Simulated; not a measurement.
A calculation on rock-salt AgBr returned lattice constant a 5.949 Å, bulk modulus 30.4 GPa, cohesive energy 1.94 eV/atom.

For reference: lattice constant a 5.772 Å (measured, temperature not stated, not corrected to a static lattice; as tabulated in Jana et al. (2018), arXiv:1803.03840); bulk modulus 43.8 GPa (measured, 195 K, not corrected to a static lattice; as tabulated in Jochym and Parlinski (2001), arXiv:1301.6254).

### Question
Which level of theory produced these numbers?
(A) Hartree–Fock
(B) PBE-D4
(C) LDA
(D) revPBE

### Answer
D, revPBE

The others give: Hartree–Fock 6.247 Å, 21.1 GPa, 1.67 eV/atom; LDA 5.584 Å, 63.3 GPa, 3.04 eV/atom; PBE-D4 5.735 Å, 47.1 GPa, 2.63 eV/atom.

Unless a cell is named, each level is at its own relaxed cell (Hartree–Fock 30.48, LDA 21.76, PBE-D4 23.58, revPBE 26.31 Å³/atom).

Caveats: Hartree–Fock's cell is over a tenth larger in volume than the measured one, in the same rock-salt phase: the method leaves out electron correlation, and with it dispersion. The program's density-functional and Hartree–Fock values are scalar-relativistic unless marked +SOC, with PAW data made under PBE.
